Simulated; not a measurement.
In DFT-PBEsol with PAW potentials, MgSe in the rock salt structure (Fm-3m) relaxes to a = 5.450 Å. Mg has 6 nearest neighbours from 2.72 Å (octahedral); Se has 6 nearest neighbours from 2.72 Å (octahedral). Against the elements it lies at -1.26 eV/atom, with no fitted shifts.

The Kohn–Sham gap is 1.78 eV (indirect). The valence maximum lies at Γ and the conduction minimum at X (3 equivalent valleys). The screened hybrid HSE06 puts the gap at 2.68 eV. Electrons at the band edge weigh 0.23, 0.23, 0.49 mₑ (principal values).

The bulk modulus is 64.7 GPa.

Measured, for comparison: a (Å) 5.460 [room temperature; as given in M J Lucero, T M Henderson, G E Scuseria, Journal of Physics Condensed Matter (2012), arXiv:1111.4515] against 5.450; ΔH_f (eV/atom) -1.52 [room temperature; 298 K; as given in Yubo Zhang, Daniil A. Kitchaev, Julia Yang et al., npj Computational Materials (2018), doi:10.1038/s41524-018-0065-z] against -1.26. The calculation is for a static lattice.

The PBEsol relaxation kept the symmetry of its start. The references are the lowest solids computed at this level, not always the standard phases. Spin–orbit coupling is left out wherever it is not named.

Potentials: the later of the program's two PAW sets.
